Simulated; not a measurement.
# SiH2O+ (quartet): correlated methods under varied settings

What do other methods and options give for SiH2O+ (quartet) at this geometry, and how long do they take?

Computed with an electronic-structure code, Gaussian basis. Level: the settings change from run to run.

38 further runs of the same task are left out: 14 for a known fault of the program, 11 that didn't finish, 13 set aside as unsound or not needed.

## Step 1: What is computed

The geometry is a PBE0/def2-TZVP stationary point (not a proven minimum) of the parent state, kept for this charge and spin.

4 atoms, charge 1, spin multiplicity 4.

Atoms are counted from 1 here; the program's logs count them from 0.

Bond lengths: Si1–O2 1.654 Å, Si1–H3 1.497 Å, O2–H4 0.960 Å. Angles: O2–Si1–H3 116.3°, Si1–O2–H4 116.5°.

## Step 2: MP2 on ROHF/6-31G

Contents of in.yaml:

```yaml
crystal:
  periodic: [false, false, false]
  atoms:
    - {symbol: Si, position_ang: [0.025157, -0.096377, 0.597723]}
    - {symbol: O, position_ang: [-0.094714, 0.094069, -1.040960]}
    - {symbol: H, position_ang: [0.079727, 1.161161, 1.408550]}
    - {symbol: H, position_ang: [0.722716, 0.031127, -1.540129]}
basis:
  gaussian: {orbitals: 6-31G}
total_charge: 1
magnetization: {spin_polarized: false, initial_magnetization: 3}
correlation: {method: mp2, electrons: outside_noble_gas}
```

Launch:

```sh
$ dft run in.yaml --threads 1 --pin off --events-out ev --progress --plain --max-ram 2393MiB
```

What it wrote:

```text
Functional definition: HF
  name "HF"
  cite "Fock, Z. Phys. 61, 126 (1930) doi:10.1007/BF01340294"
  parent pbe
  exchange = exact_x
  correlation = 0
279 factors; integrals over basis functions are off by at most 2.7e-4 eV
mean field evaluation 1: about -9906.7416 eV, gradient 5.5e1 eV
mean field evaluation 2: about -9906.7527 eV, gradient 5.5e1 eV
mean field evaluation 4: about -9913.8344 eV, gradient 1.4e1 eV
mean field evaluation 8: about -9914.5001 eV, gradient 8.9e0 eV
mean field evaluation 16: about -9916.4069 eV, gradient 2.4e-1 eV
mean field evaluation 32: about -9916.2525 eV, gradient 2.0e0 eV
mean field evaluation 64: about -9914.3508 eV, gradient 7.2e0 eV
mean field -9916.40758664 eV, -364.4212572264 hartree, gradient 2.1e-6 eV, S^2 3.750000; 6 other end points of the search recorded, 0 dependent functions left out
mean field evaluation 96: about -9916.4417 eV, gradient 1.2e0 eV
6 core orbitals not correlated: weight in the atoms' cores, before any rotation towards them, 1.000 or more for the frozen orbitals, at most 0.000 for the correlated occupied ones
reference -9916.40758664 eV, -364.4212572264 hartree; 7, 4 occupied and 13, 16 virtual orbitals, 279 factors
second order -3.01651213 eV of doubles, -0.03567224 eV of singles
Total energy: -9919.45977101 eV, -364.5334229335 hartree
```

It took 0.45 s on 1 thread of Arm Neoverse V1, shared host.

## Step 3: CASSCF(3,4)/cc-pVDZ

in.yaml: that of step 2 with these lines changed.

```diff
@@ -8,5 +8,6 @@
 basis:
-  gaussian: {orbitals: 6-31G}
+  gaussian: {orbitals: cc-pVDZ, fitting: {mean_field: def2-universal-jkfit}}
 total_charge: 1
 magnetization: {spin_polarized: false, initial_magnetization: 3}
-correlation: {method: mp2, electrons: outside_noble_gas}
+hamiltonian: {pseudopotentials: {relativity: scalar}}
+correlation: {active_space: {window: {electrons: 3, orbitals: 4}}}
```

The command is unchanged.

What it wrote:

```text
Functional definition: HF
  name "HF"
  cite "Fock, Z. Phys. 61, 126 (1930) doi:10.1007/BF01340294"
  parent pbe
  exchange = exact_x
  correlation = 0
241 factors; integrals over basis functions are off by at most 3.6e-1 eV
mean field evaluation 1: about -9925.2011 eV, gradient 5.6e1 eV
mean field evaluation 2: about -9915.5006 eV, gradient 7.6e1 eV
mean field evaluation 4: about -9933.0661 eV, gradient 3.5e0 eV
mean field evaluation 8: about -9933.1506 eV, gradient 9.6e-1 eV
mean field evaluation 16: about -9934.6805 eV, gradient 1.6e-3 eV
mean field evaluation 32: about -9934.6069 eV, gradient 1.4e0 eV
mean field evaluation 64: about -9933.1345 eV, gradient 4.2e-2 eV
mean field evaluation 96: about -9933.1343 eV, gradient 8.5e-3 eV
mean field -9934.68046507 eV, -365.0927731231 hartree, gradient 1.2e-6 eV, S^2 3.750000; 6 other end points of the search recorded, 0 dependent functions left out
reference -9934.68046507 eV, -365.0927731231 hartree; 13, 10 occupied and 29, 32 virtual orbitals, 241 factors
state -9934.68046507 eV, -365.0927731231 hartree
Total energy: -9934.68046507 eV, -365.0927731231 hartree
Relativity: scalar
```

Run time: 2 s. Hardware: 1 thread of Arm Neoverse V1, shared host.

From the report: 4 determinants; active occupations 1.00, 1.00, 1.00, 0.00. With so small a space the active step adds no correlation: the energy is the mean field's.

## Step 4: BCCD(T) on ROHF/cc-pVDZ

Contents of in.yaml:

```yaml
crystal:
  periodic: [false, false, false]
  atoms:
    - {symbol: Si, position_ang: [0.025157, -0.096377, 0.597723]}
    - {symbol: O, position_ang: [-0.094714, 0.094069, -1.040960]}
    - {symbol: H, position_ang: [0.079727, 1.161161, 1.408550]}
    - {symbol: H, position_ang: [0.722716, 0.031127, -1.540129]}
basis:
  gaussian: {orbitals: cc-pVDZ}
total_charge: 1
magnetization: {spin_polarized: false, initial_magnetization: 3}
correlation: {method: bccd_t, electrons: all}
scf: {lower_state_search: full}
output: {forces: true}
```

Same command.

What it wrote, cut to the lines that bear on the results:

```text
Functional definition: HF
  name "HF"
  cite "Fock, Z. Phys. 61, 126 (1930) doi:10.1007/BF01340294"
  parent pbe
[...]
398 factors; integrals over basis functions are off by at most 1.3e-3 eV
[...]
mean field -9918.58879463 eV, -364.5014151417 hartree, gradient 7.2e-6 eV, S^2 3.750000; 13 other end points of the search recorded, 0 dependent functions left out
[...]
determinant -9918.58879463 eV, -364.5014151417 hartree, with singles and doubles -9925.09538382 eV, -364.7405278842 hartree
determinant -9917.63759183 eV, -364.4664590836 hartree, with singles and doubles -9924.30762766 eV, -364.7115783792 hartree
determinant -9917.05235531 eV, -364.4449520380 hartree, with singles and doubles -9924.67496702 eV, -364.7250778515 hartree
determinant -9917.05153243 eV, -364.4449217980 hartree, with singles and doubles -9924.75622565 eV, -364.7280640513 hartree
[...]
determinant -9917.05153243 eV, -364.4449217980 hartree, with singles and doubles -9924.98427660 eV, -364.7364447692 hartree
[...]
reference -9918.58879463 eV, -364.5014151417 hartree; 13, 10 occupied and 29, 32 virtual orbitals, 398 factors
second order -5.61966539 eV of doubles, -0.10363635 eV of singles
cycle   1  -6.52353105 eV  change    6.4e-3 eV  update   1.6e-2
[...]
cycle  20  -6.51815405 eV  change   -2.9e-8 eV  update   2.3e-7
perturbative correction -0.15227357 eV, -0.0055959506 hartree
[...]
Total energy: -9925.25922225 eV, -364.7465488353 hartree
Atom 0 at     0.025157    -0.096377     0.597723 Å, force     0.208974    -2.011101     6.694973 eV/Å
Atom 1 at    -0.094714     0.094069    -1.040960 Å, force    -1.721940     1.274591    -5.057426 eV/Å
Atom 2 at     0.079727     1.161161     1.408550 Å, force     0.030561     0.717688    -0.331854 eV/Å
Atom 3 at     0.722716     0.031127    -1.540129 Å, force     1.482405     0.018821    -1.305694 eV/Å
Dipole moment:     0.286807     0.008533    -0.287407 e Å
```

Wall time 31 s (1 thread of Arm Neoverse V1, shared host).

From the report: correlation -6.6704 eV; largest double amplitude 0.05.

## Step 5: All runs side by side

```csv
level,correlated,functions,energy (eV),time
MP2 on ROHF/6-31G,outside noble gas,26,-9919.4598,0.45 s
"CASSCF(3,4)/cc-pVDZ (relativity set)",,42,-9934.6805,2 s
BCCD(T) on ROHF/cc-pVDZ,all,42,-9925.2592,31 s
```

## Step 6: What came out

```
quantity                          value
    runs                              3
quickest      MP2 on ROHF/6-31G, 0.45 s
 slowest  BCCD(T) on ROHF/cc-pVDZ, 31 s
```

Total energies in different bases, with other cores or another treatment of relativity can't be set against each other. BCCD(T) on ROHF/cc-pVDZ took 69 times as long as MP2 on ROHF/6-31G; the jobs differ in more than the method.
